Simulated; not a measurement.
# Ethylmethylamine (C₃H₉N): single points with varied inputs, part 2 of 2

Gaussian basis; the settings change from run to run.

## 7. CAM-B3LYP/STO-3G

Options: density fitting with def2-universal-jkfit, finite nuclei, D4 dispersion.

in.yaml reads:

```yaml
crystal:
  periodic: [false, false, false]
  atoms:
    - {symbol: C, position_ang: [-0.841052, 1.636252, -0.284561]}
    - {symbol: C, position_ang: [-0.568745, 0.234007, 0.215530]}
    - {symbol: N, position_ang: [0.611627, -0.324371, -0.408291]}
    - {symbol: C, position_ang: [0.946269, -1.640403, 0.084497]}
    - {symbol: H, position_ang: [-0.957028, 1.640821, -1.370218]}
    - {symbol: H, position_ang: [-1.749716, 2.041991, 0.164966]}
    - {symbol: H, position_ang: [-0.017493, 2.310761, -0.030641]}
    - {symbol: H, position_ang: [-1.415543, -0.417319, -0.030447]}
    - {symbol: H, position_ang: [-0.497152, 0.238976, 1.319116]}
    - {symbol: H, position_ang: [1.393536, 0.304487, -0.270270]}
    - {symbol: H, position_ang: [1.873446, -1.986162, -0.376826]}
    - {symbol: H, position_ang: [1.064382, -1.693476, 1.180461]}
    - {symbol: H, position_ang: [0.157469, -2.345575, -0.193317]}
basis:
  gaussian: {orbitals: STO-3G, fitting: {mean_field: def2-universal-jkfit}, nuclear_model: gaussian}
hamiltonian: {xc: {name: CAM-B3LYP}, dispersion: d4}
output: {forces: true}
```

Started as:

```console
$ dft run in.yaml --threads 2 --pin off --events-out ev --progress --plain --max-ram 32768MiB --backend cpu
```

What it wrote:

```text
Functional definition: CAM-B3LYP
  name "CAM-B3LYP"
  cite "Yanai, Tew & Handy, Chem. Phys. Lett. 393, 51 (2004) doi:10.1016/j.cplett.2004.06.011"
  cite "Iikura, Tsuneda, Yanai & Hirao, J. Chem. Phys. 115, 3540 (2001) doi:10.1063/1.1383587"
  cite "Becke, Phys. Rev. A 38, 3098 (1988) doi:10.1103/PhysRevA.38.3098"
  cite "Lee, Yang & Parr, Phys. Rev. B 37, 785 (1988) doi:10.1103/PhysRevB.37.785"
  cite "Vosko, Wilk & Nusair, Can. J. Phys. 58, 1200 (1980) doi:10.1139/p80-159"
  parameter alpha = 0.19
  parameter beta = 0.46
  parameter omega = 0.33/bohr
  parameter ac = 0.81
  # Exact exchange under (alpha + beta erf(omega r))/r, Becke's under what is left of 1/r.
  exchange = (1 - alpha - beta)*b88_x + beta*b88_x_sr(omega) + alpha*exact_x + beta*exact_x_lr(omega)
  correlation = (1 - ac)*vwn5_c + ac*lyp_c
464 factors; integrals over basis functions are off by at most 4.4e-3 eV
464 factors; integrals over basis functions are off by at most 3.2e-7 eV
mean field evaluation 1: about -4685.7495 eV, gradient 1.3e1 eV
mean field evaluation 2: about -4686.1387 eV, gradient 8.4e0 eV
mean field evaluation 4: about -4686.3201 eV, gradient 9.7e-2 eV
mean field evaluation 8: about -4686.3201 eV, gradient 1.1e-3 eV
mean field -4686.32010508 eV, -172.2190873598 hartree, gradient 1.2e-5 eV, S^2 0.000000; 0 other end points of the search recorded, 0 dependent functions left out
the calculation of the forces begins
reference -4686.32019944 eV, -172.2190908275 hartree; 17, 17 occupied and 12, 12 virtual orbitals, 464 factors
Total energy: -4686.47759944 eV, -172.2248751707 hartree
Atom 0 at    -0.841052     1.636252    -0.284561 Å, force    -0.108660     1.078046    -0.332012 eV/Å
Atom 1 at    -0.568745     0.234007     0.215530 Å, force    -1.028837    -0.357505     1.105253 eV/Å
Atom 2 at     0.611627    -0.324371    -0.408291 Å, force    -0.241366    -0.162919    -1.884184 eV/Å
Atom 3 at     0.946269    -1.640403     0.084497 Å, force     0.271896    -1.264747     0.607510 eV/Å
Atom 4 at    -0.957028     1.640821    -1.370218 Å, force    -0.033897    -0.018027    -0.197934 eV/Å
Atom 5 at    -1.749716     2.041991     0.164966 Å, force    -0.198011     0.022434     0.081048 eV/Å
Atom 6 at    -0.017493     2.310761    -0.030641 Å, force     0.144734     0.050236     0.035400 eV/Å
Atom 7 at    -1.415543    -0.417319    -0.030447 Å, force    -0.278696    -0.180541    -0.079931 eV/Å
Atom 8 at    -0.497152     0.238976     1.319116 Å, force    -0.023954     0.074760     0.282333 eV/Å
Atom 9 at     1.393536     0.304487    -0.270270 Å, force     1.371542     1.068739     0.318376 eV/Å
Atom 10 at     1.873446    -1.986162    -0.376826 Å, force     0.328062    -0.062776    -0.134377 eV/Å
Atom 11 at     1.064382    -1.693476     1.180461 Å, force     0.059939    -0.053812     0.251542 eV/Å
Atom 12 at     0.157469    -2.345575    -0.193317 Å, force    -0.262752    -0.193888    -0.053023 eV/Å
Dipole moment:     0.056278     0.051247     0.218795 e Å
```

Run time: 0.81 s. Hardware: 2 threads, shared host.

Largest force 1.907 eV/Å, dipole 1.11 D.

## 8. PBE/6-31G

in.yaml, as its differences from that of step 7:

```diff
@@ -17,4 +17,3 @@
 basis:
-  gaussian: {orbitals: STO-3G, fitting: {mean_field: def2-universal-jkfit}, nuclear_model: gaussian}
-hamiltonian: {xc: {name: CAM-B3LYP}, dispersion: d4}
-output: {forces: true}
+  gaussian: {orbitals: 6-31G}
+hamiltonian: {xc: {name: PBE}}
```

Same command.

What it wrote:

```text
Functional definition: PBE
  name "PBE"
  cite "Perdew, Burke & Ernzerhof, Phys. Rev. Lett. 77, 3865 (1996) doi:10.1103/PhysRevLett.77.3865"
  parent pbe
  parameter kappa = 0.804
  parameter beta = 0.06672455060314922
  exchange = pbe_x(kappa = kappa, mu = beta*pi^2/3)
  correlation = pbe_c(beta = beta)
801 factors; integrals over basis functions are off by at most 1.9e-4 eV
mean field evaluation 1: about -4729.3818 eV, gradient 6.5e1 eV
mean field evaluation 2: about -4713.7743 eV, gradient 1.0e2 eV
mean field evaluation 4: about -4739.6997 eV, gradient 5.6e0 eV
mean field evaluation 8: about -4739.7416 eV, gradient 5.7e-2 eV
mean field -4739.74164688 eV, -174.1822928107 hartree, gradient 1.3e-5 eV, S^2 0.000000; 0 other end points of the search recorded, 0 dependent functions left out
reference -4739.74166901 eV, -174.1822936238 hartree; 17, 17 occupied and 37, 37 virtual orbitals, 801 factors
Total energy: -4739.74166901 eV, -174.1822936238 hartree
```

Run time: 1.2 s. Hardware: 2 threads, shared host.

## 9. BLYP/6-31G*

Set apart from the defaults: atoms shaken by 0.08 Å, density fitting with def2-universal-jkfit, relativity set to none.

in.yaml reads:

```yaml
crystal:
  periodic: [false, false, false]
  atoms:
    - {symbol: C, position_ang: [-0.949731, 1.619999, -0.293936]}
    - {symbol: C, position_ang: [-0.609437, 0.323109, 0.266731]}
    - {symbol: N, position_ang: [0.663849, -0.350284, -0.421987]}
    - {symbol: C, position_ang: [0.879050, -1.653329, 0.129842]}
    - {symbol: H, position_ang: [-0.848154, 1.609622, -1.287916]}
    - {symbol: H, position_ang: [-1.734794, 2.060173, 0.247644]}
    - {symbol: H, position_ang: [-0.060136, 2.276509, 0.007413]}
    - {symbol: H, position_ang: [-1.500916, -0.466392, 0.024722]}
    - {symbol: H, position_ang: [-0.345560, 0.119034, 1.335982]}
    - {symbol: H, position_ang: [1.410173, 0.242898, -0.379087]}
    - {symbol: H, position_ang: [1.957325, -1.982599, -0.306049]}
    - {symbol: H, position_ang: [1.093047, -1.734736, 1.241643]}
    - {symbol: H, position_ang: [0.205022, -2.318224, -0.257762]}
basis:
  gaussian: {orbitals: "6-31G*", fitting: {mean_field: def2-universal-jkfit}}
hamiltonian: {xc: {name: BLYP}, pseudopotentials: {relativity: none}}
output: {forces: true}
```

Launched as before.

What it wrote (excerpt; [...] marks lines left out):

```text
Functional definition: BLYP
  name "BLYP"
  cite "Becke, Phys. Rev. A 38, 3098 (1988) doi:10.1103/PhysRevA.38.3098"
  cite "Lee, Yang & Parr, Phys. Rev. B 37, 785 (1988) doi:10.1103/PhysRevB.37.785"
[...]
464 factors; integrals over basis functions are off by at most 6.4e-2 eV
[...]
mean field -4743.14356055 eV, -174.3073108319 hartree, gradient 7.0e-5 eV, S^2 0.000000; 0 other end points of the search recorded, 0 dependent functions left out
[...]
reference -4743.14383234 eV, -174.3073208201 hartree; 17, 17 occupied and 61, 61 virtual orbitals, 464 factors
Total energy: -4743.14383234 eV, -174.3073208201 hartree
Atom 0 at    -0.949731     1.619999    -0.293936 Å, force     3.529352     1.815150     4.457123 eV/Å
Atom 1 at    -0.609437     0.323109     0.266731 Å, force     0.617375    -5.891621    -0.547071 eV/Å
[...]
Atom 3 at     0.879050    -1.653329     0.129842 Å, force     5.876458     1.041640     0.247734 eV/Å
Atom 4 at    -0.848154     1.609622    -1.287916 Å, force    -0.802648     0.012979    -4.413273 eV/Å
Atom 5 at    -1.734794     2.060173     0.247644 Å, force    -1.945172     0.815836     0.008340 eV/Å
Atom 6 at    -0.060136     2.276509     0.007413 Å, force    -0.634241    -0.055703    -0.230194 eV/Å
Atom 7 at    -1.500916    -0.466392     0.024722 Å, force     1.687300     1.393481     0.514782 eV/Å
Atom 8 at    -0.345560     0.119034     1.335982 Å, force    -0.862063     1.174374     0.016080 eV/Å
Atom 9 at     1.410173     0.242898    -0.379087 Å, force     2.867992     2.170905     0.568769 eV/Å
Atom 10 at     1.957325    -1.982599    -0.306049 Å, force    -1.984606     0.268405     0.651539 eV/Å
Atom 11 at     1.093047    -1.734736     1.241643 Å, force    -0.814733    -0.008860    -0.320372 eV/Å
Atom 12 at     0.205022    -2.318224    -0.257762 Å, force    -2.211611    -2.141384    -0.601621 eV/Å
Dipole moment:     0.027990     0.143835     0.161999 e Å
```

It took 1.2 s on 2 threads, shared host.

Largest force 5.973 eV/Å, dipole 1.05 D.

## 10. BHLYP/6-31++G**

This run has high accuracy.

in.yaml reads:

```yaml
crystal:
  periodic: [false, false, false]
  atoms:
    - {symbol: C, position_ang: [-0.841052, 1.636252, -0.284561]}
    - {symbol: C, position_ang: [-0.568745, 0.234007, 0.215530]}
    - {symbol: N, position_ang: [0.611627, -0.324371, -0.408291]}
    - {symbol: C, position_ang: [0.946269, -1.640403, 0.084497]}
    - {symbol: H, position_ang: [-0.957028, 1.640821, -1.370218]}
    - {symbol: H, position_ang: [-1.749716, 2.041991, 0.164966]}
    - {symbol: H, position_ang: [-0.017493, 2.310761, -0.030641]}
    - {symbol: H, position_ang: [-1.415543, -0.417319, -0.030447]}
    - {symbol: H, position_ang: [-0.497152, 0.238976, 1.319116]}
    - {symbol: H, position_ang: [1.393536, 0.304487, -0.270270]}
    - {symbol: H, position_ang: [1.873446, -1.986162, -0.376826]}
    - {symbol: H, position_ang: [1.064382, -1.693476, 1.180461]}
    - {symbol: H, position_ang: [0.157469, -2.345575, -0.193317]}
basis:
  gaussian: {orbitals: "6-31++G**"}
hamiltonian: {xc: {name: BHLYP}}
accuracy: high
```

Launched as before.

What it wrote:

```text
Functional definition: BHLYP
  name "BHLYP"
  cite "Becke, J. Chem. Phys. 98, 1372 (1993) doi:10.1063/1.464304"
  cite "Becke, Phys. Rev. A 38, 3098 (1988) doi:10.1103/PhysRevA.38.3098"
  cite "Lee, Yang & Parr, Phys. Rev. B 37, 785 (1988) doi:10.1103/PhysRevB.37.785"
  parameter a = 0.5
  exchange = (1 - a)*b88_x + a*exact_x
  correlation = lyp_c
2996 factors; integrals over basis functions are off by at most 3.2e-9 eV
mean field evaluation 1: about -4736.3232 eV, gradient 6.0e1 eV
mean field evaluation 2: about -4737.0046 eV, gradient 5.8e1 eV
mean field evaluation 4: about -4744.8115 eV, gradient 2.5e0 eV
mean field evaluation 8: about -4745.1355 eV, gradient 1.3e-1 eV
mean field evaluation 16: about -4745.1356 eV, gradient 5.1e-5 eV
mean field -4745.13558609 eV, -174.3805164205 hartree, gradient 8.7e-8 eV, S^2 0.000000; 0 other end points of the search recorded, 0 dependent functions left out
reference -4745.13562120 eV, -174.3805177108 hartree; 17, 17 occupied and 113, 113 virtual orbitals, 2996 factors
Total energy: -4745.13562120 eV, -174.3805177108 hartree
```

Run time: 9.6 s. Hardware: 2 threads, shared host; peak memory 0.59 GiB.

## 11. The runs in one table

```tsv
level	charge	multiplicity	geometry	functions	energy (eV)	time
BLYP/def2-mTZVP	0	1	relaxed	103	-4746.793	1.5 s
wB97X-V/cc-pVTZ-DK	-1	2	shaken	246	-4746.671	69 s
BCCD(T)/pcseg-2	0	1	relaxed, point charge	246	-4740.973	23 s
B97M-V/aug-cc-pVDZ	0	1	relaxed, point charge	173	-4748.035	14 s
B2GP-PLYP/6-31G*	0	1	shaken	78	-4739.884	2 s
CAM-B3LYP/STO-3G	0	1	relaxed	29	-4686.478	0.81 s
PBE/6-31G	0	1	relaxed	54	-4739.742	1.2 s
BLYP/6-31G*	0	1	shaken	78	-4743.144	1.2 s
BHLYP/6-31++G**	0	1	relaxed	130	-4745.136	9.6 s
```

## 12. Summary of results

The summary covers parts 1 to 2.

```
                                         quantity                     value
                                             runs                         9
                                         quickest  CAM-B3LYP/STO-3G, 0.81 s
                                          slowest  wB97X-V/cc-pVTZ-DK, 69 s
spread of total energies, same state and geometry                   60.3 eV
                  dipole, same state and geometry            0.92 to 1.11 D
```

What this shows: Run time spans a factor of 85, from CAM-B3LYP/STO-3G to wB97X-V/cc-pVTZ-DK. The jobs differ in tasks and options as well as level. The totals spread over 60 eV; they can't be compared across methods or bases. At the PBE0-D4/def2-TZVP geometry and in the same state, runs without warnings or point charges leave forces up to 1.91 eV/Å (CAM-B3LYP/STO-3G), against 6.0 eV/Å where the atoms were moved.

Hardware used for the timed runs behind this: 2 threads (processor not recorded), plus one NVIDIA H100 GPU for one of the runs. Some GPUs were shared with other jobs. The program was a development build.
